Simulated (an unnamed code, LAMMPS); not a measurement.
**How well does each level of theory give the zone-centre LO phonon frequency of CsCl-type CsI?**

Reference value: 91 ± 0.3 cm⁻¹ (measured, temperature not stated, not corrected to a static lattice; as tabulated in Nardelli et al. (1994), arXiv:cond-mat/9408044).

Q: What do ionic model joung2008, PBE, PBEsol, r²SCAN give, and how far is each from the reference?

A: 
```csv
level (code),value (cm⁻¹),cell (Å³/atom),difference (%)
"ionic model joung2008 (rigid ions, set for SPC/E water, LAMMPS)",111,41.54,+22
PBE (unnamed code),79,50.79,-13.2
PBEsol (unnamed code),87,45.79,-4.4
r²SCAN (unnamed code),86,49.01,-5.5
```

Leaving aside ionic model joung2008 (an empirical potential set for ions in water, not for phonons): Closest of the ranked levels: PBEsol (-4.4 %). Farthest off among them: PBE (-13.2 %). Within 10 %: PBEsol, r²SCAN.

The reference isn't brought to a static lattice, while the calculations are for one, so the differences are not the levels' errors alone.  Rigid ions have no electronic screening (ε∞ = 1). Each level is taken at its own relaxed cell. Cutoffs differ between the levels. The unnamed code's density-functional and Hartree–Fock values are scalar-relativistic unless marked +SOC, with PAW data made under PBE.

Empirical potentials (ionic model joung2008) are fitted to chosen data: where that held the value shown, agreement is built in, and what lay outside the fit can be far off.

Differences are worked out from the printed values.

The unnamed code is an electronic-structure program.
